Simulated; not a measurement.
Formation enthalpy of some cubic alkali halides

Method: LDA in the unnamed code (plane waves, PAW). References are measured values at room or unstated temperature, uncorrected unless marked, so that the deviations hold thermal and zero-point effects besides the level's error.

Values in eV/atom.

| solid | reference | LDA | deviation (eV/atom) |
|---|---|---|---|
| rock-salt LiCl | -2.12 | -2.036 | +0.084 |
| CsCl-type CsI | -1.795 | -1.589 | +0.206 |
| rock-salt KI | -1.699 | -1.493 | +0.206 |
| CsCl-type CsCl | -2.295 | -2.174 | +0.121 |
| rock-salt NaI | -1.492 | -1.272 | +0.220 |
| rock-salt KCl | -2.263 | -2.139 | +0.124 |
| rock-salt RbCl | -2.26 | -2.117 | +0.143 |

Over these 7 solids the mean deviation is +0.158 eV/atom, the mean absolute deviation 0.158 eV/atom (median 0.143 eV/atom), and the worst case rock-salt NaI at +0.220 eV/atom; the value is above the reference in 7 of 7 cases.

Spin–orbit coupling is left out, also for the solids with elements from indium on (CsCl-type CsI, rock-salt KI, CsCl-type CsCl, rock-salt NaI); its size isn't shown.

Formation is from the elements' reference phases, gases as molecules.

Differences are worked out from the printed values.

The solid named is at each level's own relaxed cell; a reference phase can be a single point on another level's cell. The unnamed code's density-functional and Hartree–Fock values are scalar-relativistic unless marked +SOC, with PAW data made under PBE.

Not in this set, of the alkali halides with a reference value in our tables and a result at some level: 4 for a doubt noted on the run at LDA; 3 for a reference of another kind, counted apart; 1 for no value at LDA (not run, a failed fit, an unstable or unbound cell, or a value held back for tests). These can be a level's best or worst cases. At least 2 more with a reference value are held back for tests. Solids without a released value at any level aren't counted. Sums of energies from LAMMPS, tight-binding programs and other DFT programs aren't taken. Layered and molecular crystals are counted apart.

References as tabulated in Zhang et al. (2018), doi:10.1038/s41524-018-0065-z; Wang et al. (2021), doi:10.1038/s41598-021-94550-5; NASA TM-4513; Friedrich et al. (2018), arXiv:1811.08952.

The unnamed code is an electronic-structure program.
